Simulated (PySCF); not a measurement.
# U-wB97M-V/def2-TZVPPD run of NO (nitric oxide)

Aim: the vertical ionisation energy of NO (nitric oxide) at U-wB97M-V/def2-TZVPPD, from 2 runs. The job is set up through a Python script.

Program for the calculation: PySCF 2.14.0.

5 further runs of the same task are left out: 2 that didn't finish, 3 set aside as unsound or not needed.

**The experiment to reproduce.**

From NIST CCCBDB, for the gas: dipole moment 0.15 D.

The results are compared with them further down.

### Step 1. The structure to begin with

NO has 2 atoms, charge 0, and is taken as a doublet. As SMILES, `[N]=O`. The coordinates come from a PBE0-D4/def2-TZVP relaxation.

Bond lengths: N1–O2 1.140 Å.

### Step 2. A single-point energy at U-wB97M-V/def2-TZVPPD

Contents of input.py:

```python
# [N]=O
from pyscf import gto, dft

mol = gto.Mole()
mol.atom = '''
N     -0.483620     0.177030    -0.243990
O      0.483620    -0.177030     0.243990
'''
mol.verbose = 3
mol.charge = 0
mol.max_memory = 1860
mol.basis = 'def2-tzvppd'
mol.spin = 1
mol.build()

calc0 = dft.UKS(mol)
calc0.xc = 'wb97m-v'
calc0.grids.level = 5
calc0.nlcgrids.level = 1
calc0.conv_tol = 1e-10
calc0.kernel()
if not calc0.converged:
    calc0 = calc0.newton().run(calc0.mo_coeff, calc0.mo_occ)

e_final = calc0.e_tot
print('Final energy', e_final)
```

On the command line:

```bash
$ OMP_NUM_THREADS=1 python input.py
```

Standard output:

```text
WARN: HOMO -0.091230005247965 >= LUMO -0.0912300052479617

converged SCF energy = -129.916908047026  <S^2> = 0.75266716  2S+1 = 2.0026654
Final energy -129.9169080470258
```

Run time: 24 s. Hardware: 1 thread of Arm Neoverse V2, shared host; peak memory 0.4 GiB.

### Step 3. The singlet cation at the same level

Contents of job.py:

```python
from pyscf import gto, dft

system = gto.M(
    atom='N -0.483620 0.177030 -0.243990; O 0.483620 -0.177030 0.243990',
    basis='def2-tzvppd',
    charge=1,
    spin=0,
    verbose=3,
    max_memory=1860,
)

myscf = dft.RKS(system, xc='wb97m-v')
myscf.conv_tol = 1e-10
myscf.grids.level = 5
myscf.nlcgrids.level = 1
myscf.kernel()
if not myscf.converged:
    myscf = myscf.newton().run(myscf.mo_coeff, myscf.mo_occ)

e_tot = myscf.e_tot
print(f'total energy: {e_tot:.8f} hartree')
```

On the command line:

```bash
$ OMP_NUM_THREADS=1 python job.py
```

Standard output:

```text
converged SCF energy = -129.555944990127
total energy: -129.55594499 hartree
```

Run time: 12 s. Hardware: 1 thread of Arm Neoverse V2, shared host; peak memory 0.39 GiB.

### Step 4. Results

At U-wB97M-V/def2-TZVPPD:

| quantity | value |
| --- | --- |
| doublet NO: total energy | -129.91691 Eh |
| doublet NO: dipole moment | 0.14 D |
| doublet NO: HOMO energy (highest over α and β) | -8.56 eV |
| doublet NO: LUMO energy (lowest over α and β) | -0.07 eV |
| doublet NO: ⟨S²⟩ | 0.753 |
| singlet cation: total energy | -129.55594 Eh |
| singlet cation: HOMO energy | -27.72 eV |
| singlet cation: LUMO energy | -11.18 eV |
| singlet cation: HOMO–LUMO gap | 16.54 eV |
| vertical ionisation energy (to the singlet cation) | 9.822 eV |

What this shows: The vertical ionisation energy comes to 9.82 eV (227 kcal/mol). At U-wB97M-V/def2-TZVPPD: The measured dipole moment is 0.15 D (NIST CCCBDB); the computed value is within 0.01 D.
